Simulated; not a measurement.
# B₂+ (doublet): correlated methods under varied settings at distance B1–B2 = 4.621 Å

What do other methods and options give for B₂+ (doublet) at this geometry, and how long do they take?

Computed with an electronic-structure code, Gaussian basis. Level: the settings change from run to run.

16 further runs of the same task are left out: 13 that didn't finish, 3 set aside as unsound or not needed. Runs told in other sessions of the task aren't counted.

## 1. What is computed

The geometry derives from a PBE0/def2-TZVP stationary point (not a proven minimum). One bond is set to the value named and the two fragments are kept rigid.

2 atoms, charge 1, spin multiplicity 2.

Atoms are counted from 1 here; the program's logs count them from 0.

No contacts short enough for the rule that draws bonds.

## 2. HF (UHF)/6-31G

File in.yaml:

```yaml
crystal:
  periodic: [false, false, false]
  atoms:
    - {symbol: B, position_ang: [0.000000, 0.000000, 0.000000]}
    - {symbol: B, position_ang: [0.000000, 0.000000, 4.621000]}
basis:
  gaussian: {orbitals: 6-31G}
total_charge: 1
magnetization: {spin_polarized: true, initial_magnetization: 1}
hamiltonian: {xc: hf}
output: {orbitals: {seedname: orbitals}}
```

Run with:

```
$ dft run in.yaml --threads 1 --pin off --events-out ev --progress --plain --max-ram 2393MiB
```

The log of the run:

```text
Functional definition: HF
  name "HF"
  cite "Fock, Z. Phys. 61, 126 (1930) doi:10.1007/BF01340294"
  parent pbe
  exchange = exact_x
  correlation = 0
252 factors; integrals over basis functions are off by at most 3.9e-4 eV
mean field evaluation 1: about -1326.7515 eV, gradient 1.8e0 eV
mean field evaluation 2: about -1326.7522 eV, gradient 1.8e0 eV
mean field evaluation 4: about -1326.8057 eV, gradient 4.2e-1 eV
mean field evaluation 8: about -1326.8229 eV, gradient 3.4e-4 eV
mean field evaluation 16: about -1326.8505 eV, gradient 1.0e-1 eV
mean field evaluation 32: about -1326.8229 eV, gradient 1.7e-4 eV
mean field evaluation 64: about -1319.6220 eV, gradient 7.8e0 eV
mean field evaluation 96: about -1326.4532 eV, gradient 1.4e0 eV
mean field evaluation 128: about -1326.3931 eV, gradient 6.8e-2 eV
mean field evaluation 160: about -1326.8229 eV, gradient 2.5e-6 eV
mean field -1326.85109841 eV, -48.7608784946 hartree, gradient 3.9e-6 eV, S^2 0.763769; 8 other end points of the search recorded, 0 dependent functions left out
reference -1326.85109841 eV, -48.7608784946 hartree; 5, 4 occupied and 13, 14 virtual orbitals, 252 factors
Total energy: -1326.85109841 eV, -48.7608784946 hartree
```

It took 0.21 s on 1 thread of Arm Neoverse V1, shared host.

From the report: ⟨S²⟩ of the determinant 0.764 (pure doublet: 0.75).

## 3. NEVPT2(5,8)/def2-SVP

File in.yaml:

```yaml
crystal:
  periodic: [false, false, false]
  atoms:
    - {symbol: B, position_ang: [0.000000, 0.000000, 0.000000]}
    - {symbol: B, position_ang: [0.000000, 0.000000, 4.621000]}
basis:
  gaussian: {orbitals: def2-SVP}
total_charge: 1
magnetization: {spin_polarized: false, initial_magnetization: 1}
correlation: {method: sc_nevpt2, electrons: outside_noble_gas, active_space: {window: {electrons: 5, orbitals: 8}}}
```

Same command.

The log of the run, cut to the lines that bear on the results:

```text
Functional definition: HF
  name "HF"
  cite "Fock, Z. Phys. 61, 126 (1930) doi:10.1007/BF01340294"
  parent pbe
[...]
288 factors; integrals over basis functions are off by at most 8.2e-4 eV
[...]
mean field -1325.39868515 eV, -48.7075032918 hartree, gradient 2.1e-6 eV, S^2 0.750000; 26 other end points of the search recorded, 0 dependent functions left out
reference -1325.34416252 eV, -48.7054996222 hartree; 5, 4 occupied and 23, 24 virtual orbitals, 288 factors
state -1327.90078873 eV, -48.7994539023 hartree
state -1327.90078873 eV, -48.7994539023 hartree; corrected -1328.51010366 eV, -48.8218458131 hartree
Total energy: -1328.51010366 eV, -48.8218458131 hartree
```

Wall time 4.7 s (1 thread of Arm Neoverse V1, shared host).

From the report: 384 determinants; active occupations 1.88, 1.83, 1.00, 0.06, 0.06, 0.06, 0.06, 0.05.

## 4. CASCI(5,7)/STO-3G

File in.yaml:

```yaml
crystal:
  periodic: [false, false, false]
  atoms:
    - {symbol: B, position_ang: [0.000000, 0.000000, 0.000000]}
    - {symbol: B, position_ang: [0.000000, 0.000000, 4.621000]}
basis:
  gaussian: {orbitals: STO-3G}
total_charge: 1
magnetization: {spin_polarized: false, initial_magnetization: 1}
correlation: {active_space: {window: {electrons: 5, orbitals: 7}, fixed_orbitals: true}}
```

The command is unchanged.

The log of the run, cut to the lines that bear on the results:

```text
Functional definition: HF
  name "HF"
  cite "Fock, Z. Phys. 61, 126 (1930) doi:10.1007/BF01340294"
  parent pbe
[...]
116 factors; integrals over basis functions are off by at most 6.5e-5 eV
[...]
mean field -1308.92836222 eV, -48.1022300881 hartree, gradient 2.3e-6 eV, S^2 0.750000; 21 other end points of the search recorded, 0 dependent functions left out
reference -1308.92836222 eV, -48.1022300881 hartree; 5, 4 occupied and 5, 6 virtual orbitals, 116 factors
state -1311.06993034 eV, -48.1809312648 hartree
WARN: the results are in doubt because the space or a class takes a part of the degenerate orbitals at -0.0588 eV
Total energy: -1311.06993034 eV, -48.1809312648 hartree
In doubt: the space or a class takes a part of the degenerate orbitals at -0.0588 eV
```

Run time: 0.15 s. Hardware: 1 thread of Arm Neoverse V1, shared host.

From the report: 89 determinants; active occupations 1.87, 1.87, 1.00, 0.07, 0.06, 0.06, 0.06. The program marks this result as in doubt; its last lines say why.

## 5. CCSDT on ROHF/cc-pVDZ

File in.yaml:

```yaml
crystal:
  periodic: [false, false, false]
  atoms:
    - {symbol: B, position_ang: [0.000000, 0.000000, 0.000000]}
    - {symbol: B, position_ang: [0.000000, 0.000000, 4.621000]}
basis:
  gaussian: {orbitals: cc-pVDZ}
total_charge: 1
magnetization: {spin_polarized: false, initial_magnetization: 1}
correlation: {method: ccsdt, electrons: outside_noble_gas}
scf: {omitted_lower_state_checks: [cluster_reference]}
```

Same command.

The log of the run, cut to the lines that bear on the results:

```text
Functional definition: HF
  name "HF"
  cite "Fock, Z. Phys. 61, 126 (1930) doi:10.1007/BF01340294"
  parent pbe
[...]
460 factors; integrals over basis functions are off by at most 1.2e-7 eV
[...]
mean field -1327.08075336 eV, -48.7693181585 hartree, gradient 2.5e-6 eV, S^2 0.750000; 26 other end points of the search recorded, 0 dependent functions left out
2 core orbitals not correlated: weight in the atoms' cores, before any rotation towards them, 1.000 or more for the frozen orbitals, at most 0.000 for the correlated occupied ones
reference -1327.08075336 eV, -48.7693181585 hartree; 3, 2 occupied and 23, 24 virtual orbitals, 460 factors
second order -1.97500698 eV of doubles, -0.05034540 eV of singles
cycle   1  -2.72699355 eV  change   -7.2e-1 eV  update   1.0e-1
[...]
cycle  25  -3.47289338 eV  change    2.0e-7 eV  update   1.7e-7
WARN: these amplitudes may be one of several solutions (largest doubles amplitude 0.15, level shift 0.23 eV)
Total energy: -1330.55364675 eV, -48.8969446363 hartree
Checks for a lower state left out: cluster_reference
```

Run time: 1.8 s. Hardware: 1 thread of Arm Neoverse V1, shared host.

From the report: correlation -3.4729 eV; T1 0.154; largest double amplitude 0.15. The report flags that the cluster equations may have other roots.

## 6. CASSCF(5,8)/6-31G

File in.yaml:

```yaml
crystal:
  periodic: [false, false, false]
  atoms:
    - {symbol: B, position_ang: [0.000000, 0.000000, 0.000000]}
    - {symbol: B, position_ang: [0.000000, 0.000000, 4.621000]}
basis:
  gaussian: {orbitals: 6-31G}
total_charge: 1
magnetization: {spin_polarized: false, initial_magnetization: 1}
hamiltonian: {pseudopotentials: {relativity: none}}
correlation: {active_space: {window: {electrons: 5, orbitals: 8}}}
output: {forces: true}
```

Launched as before.

The log of the run, cut to the lines that bear on the results:

```text
Functional definition: HF
  name "HF"
  cite "Fock, Z. Phys. 61, 126 (1930) doi:10.1007/BF01340294"
  parent pbe
[...]
252 factors; integrals over basis functions are off by at most 3.9e-4 eV
[...]
mean field -1326.83981274 eV, -48.7604637539 hartree, gradient 3.0e-6 eV, S^2 0.750000; 26 other end points of the search recorded, 0 dependent functions left out
reference -1326.83981274 eV, -48.7604637539 hartree; 5, 4 occupied and 13, 14 virtual orbitals, 252 factors
state -1329.32674138 eV, -48.8518566956 hartree
[...]
Total energy: -1329.32674138 eV, -48.8518566956 hartree
Atom 0 at     0.000000     0.000000     0.000000 Å, force    -0.000000     0.000000     0.244841 eV/Å
Atom 1 at     0.000000     0.000000     4.621000 Å, force     0.000000    -0.000000    -0.244841 eV/Å
Dipole moment:    -0.000000     0.000000     1.921013 e Å
```

It took 4.7 s on 1 thread of Arm Neoverse V1, shared host.

From the report: 1,568 determinants; active occupations 1.89, 1.84, 1.00, 0.06, 0.06, 0.05, 0.05, 0.05.

## 7. HF (UHF)/6-31++G**

File in.yaml:

```yaml
crystal:
  periodic: [false, false, false]
  atoms:
    - {symbol: B, position_ang: [0.000000, 0.000000, 0.000000]}
    - {symbol: B, position_ang: [0.000000, 0.000000, 4.621000]}
basis:
  gaussian: {orbitals: "6-31++G**"}
total_charge: 1
magnetization: {spin_polarized: true, initial_magnetization: 1}
hamiltonian: {xc: hf}
accuracy: high
output: {orbitals: {seedname: orbitals}}
```

The command is unchanged.

The log of the run, cut to the lines that bear on the results:

```text
Functional definition: HF
  name "HF"
  cite "Fock, Z. Phys. 61, 126 (1930) doi:10.1007/BF01340294"
  parent pbe
[...]
624 factors; integrals over basis functions are off by at most 2.6e-9 eV
[...]
mean field -1327.04078643 eV, -48.7678494007 hartree, gradient 2.3e-8 eV, S^2 0.770273; 6 other end points of the search recorded, 0 dependent functions left out
reference -1327.04078643 eV, -48.7678494007 hartree; 5, 4 occupied and 33, 34 virtual orbitals, 624 factors
Total energy: -1327.04078643 eV, -48.7678494007 hartree
```

Wall time 0.63 s (1 thread of Arm Neoverse V1, shared host).

From the report: ⟨S²⟩ of the determinant 0.770 (pure doublet: 0.75).

## 8. CCSD(T)/cc-pVTZ

File in.yaml:

```yaml
crystal:
  periodic: [false, false, false]
  atoms:
    - {symbol: B, position_ang: [0.000000, 0.000000, 0.000000]}
    - {symbol: B, position_ang: [0.000000, 0.000000, 4.621000]}
basis:
  gaussian: {orbitals: cc-pVTZ}
total_charge: 1
magnetization: {spin_polarized: true, initial_magnetization: 1}
hamiltonian: {xc: {name: PBE}}
correlation: {method: ccsd_t, electrons: outside_noble_gas}
```

Same command.

The log of the run, cut to the lines that bear on the results:

```text
Functional definition: PBE
  name "PBE"
  cite "Perdew, Burke & Ernzerhof, Phys. Rev. Lett. 77, 3865 (1996) doi:10.1103/PhysRevLett.77.3865"
  parent pbe
[...]
350 factors; integrals over basis functions are off by at most 4.3e-4 eV
[...]
mean field -1332.41664564 eV, -48.9654085830 hartree, gradient 4.0e-7 eV, S^2 0.752600; 14 other end points of the search recorded, 0 dependent functions left out
2 core orbitals not correlated: weight in the atoms' cores, before any rotation towards them, 1.000 or more for the frozen orbitals, at most 0.000 for the correlated occupied ones
reference -1326.89746944 eV, -48.7625825985 hartree; 3, 2 occupied and 55, 56 virtual orbitals, 350 factors
second order -2.49624585 eV of doubles, -0.16753586 eV of singles
cycle   1  -2.59747418 eV  change   -8.1e-1 eV  update   9.2e-2
[...]
cycle  16  -3.82565441 eV  change   -1.5e-7 eV  update   4.5e-7
perturbative correction -0.09107617 eV, -0.0033469874 hartree
WARN: these amplitudes may be one of several solutions (largest doubles amplitude 0.07, level shift 10.52 eV)
Total energy: -1330.81420002 eV, -48.9065197923 hartree
```

It took 7 s on 1 thread of Arm Neoverse V1, shared host.

From the report: ⟨S²⟩ of the determinant 0.753 (pure doublet: 0.75); correlation -3.9167 eV; T1 0.042; largest double amplitude 0.07. The orbitals are Kohn-Sham ones, so correlation energy and T1 don't compare with those on Hartree-Fock orbitals. The report flags that the cluster equations may have other roots.

## 9. CCSD(T)/cc-pVDZ

File in.yaml:

```yaml
crystal:
  periodic: [false, false, false]
  atoms:
    - {symbol: B, position_ang: [0.000000, 0.000000, 0.000000]}
    - {symbol: B, position_ang: [0.000000, 0.000000, 4.621000]}
basis:
  gaussian: {orbitals: cc-pVDZ}
total_charge: 1
magnetization: {spin_polarized: false, initial_magnetization: 1}
hamiltonian: {xc: {name: r2SCAN}}
correlation: {method: ccsd_t, electrons: valence}
scf: {omitted_lower_state_checks: [cluster_reference]}
```

The command is unchanged.

The log of the run, cut to the lines that bear on the results:

```text
Functional definition: r2SCAN
  name "r2SCAN"
  cite "Furness, Kaplan, Ning, Perdew & Sun, J. Phys. Chem. Lett. 11, 8208 (2020) doi:10.1021/acs.jpclett.0c02405"
  cite "Furness, Kaplan, Ning, Perdew & Sun, J. Phys. Chem. Lett. 11, 9248 (2020) doi:10.1021/acs.jpclett.0c03077"
  parent r2scan
[...]
266 factors; integrals over basis functions are off by at most 4.3e-4 eV
[...]
mean field -1333.39045781 eV, -49.0011955199 hartree, gradient 4.0e-6 eV, S^2 0.750000; 18 other end points of the search recorded, 0 dependent functions left out
2 core orbitals not correlated: weight in the atoms' cores, before any rotation towards them, 1.000 or more for the frozen orbitals, at most 0.000 for the correlated occupied ones
reference -1326.84779027 eV, -48.7607569227 hartree; 3, 2 occupied and 23, 24 virtual orbitals, 266 factors
second order -2.15117939 eV of doubles, -0.15347938 eV of singles
cycle   1  -2.32679624 eV  change   -8.3e-1 eV  update   9.4e-2
[...]
cycle  15  -3.59999613 eV  change    6.6e-8 eV  update   6.9e-7
perturbative correction -0.06600695 eV, -0.0024257105 hartree
WARN: these amplitudes may be one of several solutions (largest doubles amplitude 0.08, level shift 10.49 eV)
Total energy: -1330.51379335 eV, -48.8954800509 hartree
Checks for a lower state left out: cluster_reference
```

Wall time 9.5 s (1 thread of Arm Neoverse V1, shared host).

From the report: correlation -3.6660 eV; T1 0.039; largest double amplitude 0.08. The orbitals are Kohn-Sham ones, so correlation energy and T1 don't compare with those on Hartree-Fock orbitals. The report flags that the cluster equations may have other roots.

## 10. CISD/STO-3G

File in.yaml:

```yaml
crystal:
  periodic: [false, false, false]
  atoms:
    - {symbol: B, position_ang: [0.000000, 0.000000, 0.000000]}
    - {symbol: B, position_ang: [0.000000, 0.000000, 4.621000]}
basis:
  gaussian: {orbitals: STO-3G}
total_charge: 1
magnetization: {spin_polarized: false, initial_magnetization: 1}
correlation: {active_space: {ras: {orbitals: [2, 1, 5], electrons: 5, max_holes: 2, max_particles: 2}, fixed_orbitals: true}}
```

Launched as before.

The log of the run:

```text
Functional definition: HF
  name "HF"
  cite "Fock, Z. Phys. 61, 126 (1930) doi:10.1007/BF01340294"
  parent pbe
  exchange = exact_x
  correlation = 0
116 factors; integrals over basis functions are off by at most 6.5e-5 eV
mean field evaluation 1: about -1308.9275 eV, gradient 3.1e-1 eV
mean field evaluation 2: about -1308.9275 eV, gradient 3.1e-1 eV
mean field evaluation 4: about -1308.9284 eV, gradient 2.6e-5 eV
mean field evaluation 8: about -1308.7877 eV, gradient 1.0e-3 eV
mean field evaluation 16: about -1308.7725 eV, gradient 4.7e-1 eV
mean field evaluation 32: about -1308.7913 eV, gradient 3.2e-5 eV
mean field evaluation 64: about -1308.7902 eV, gradient 1.0e-1 eV
mean field evaluation 96: about -1308.7744 eV, gradient 1.1e-3 eV
mean field -1308.92836222 eV, -48.1022300881 hartree, gradient 2.3e-6 eV, S^2 0.750000; 21 other end points of the search recorded, 0 dependent functions left out
reference -1308.92836222 eV, -48.1022300881 hartree; 5, 4 occupied and 5, 6 virtual orbitals, 116 factors
state -1311.50840850 eV, -48.1970450401 hartree
Total energy: -1311.50840850 eV, -48.1970450401 hartree
```

Wall time 0.15 s (1 thread of Arm Neoverse V1, shared host).

From the report: 49 determinants.

## 11. The runs in one table

Where basis and cores are those of an earlier FCI/cc-pVTZ run (-1330.8954 eV), and the records show the same count of frozen orbitals and kind of state, the miss against it is given; a blank cell means that this couldn't be shown. † marks a result that the program doubts.

| level | correlated | functions | energy (eV) | from FCI (meV) | time |
| --- | --- | --- | --- | --- | --- |
| HF (UHF)/6-31G |  | 18 | -1326.8511 |  | 0.21 s |
| NEVPT2(5,8)/def2-SVP | outside noble gas | 28 | -1328.5101 |  | 4.7 s |
| CASCI(5,7)/STO-3G † |  | 10 | -1311.0699 |  | 0.15 s |
| CCSDT on ROHF/cc-pVDZ † | outside noble gas | 28 | -1330.5536 |  | 1.8 s |
| CASSCF(5,8)/6-31G |  | 18 | -1329.3267 |  | 4.7 s |
| HF (UHF)/6-31++G** |  | 38 | -1327.0408 |  | 0.63 s |
| CCSD(T)/cc-pVTZ (on PBE orbitals) † | outside noble gas | 60 | -1330.8142 | 81.2 | 7 s |
| CCSD(T)/cc-pVDZ (on r2SCAN orbitals) † | valence | 28 | -1330.5138 |  | 9.5 s |
| CISD/STO-3G | outside noble gas | 10 | -1311.5084 |  | 0.15 s |

## 12. Results

| quantity | value |
| --- | --- |
| runs | 9 |
| quickest | CASCI(5,7)/STO-3G †, 0.15 s |
| slowest | CCSD(T)/cc-pVDZ (on r2SCAN orbitals) †, 9.5 s |

In words: Total energies in different bases, with other cores or another treatment of relativity can't be set against each other. CCSD(T)/cc-pVDZ (on r2SCAN orbitals) † took 64 times as long as CASCI(5,7)/STO-3G †; the jobs differ in more than the method. Cores frozen from Kohn-Sham orbitals shift the total energy.
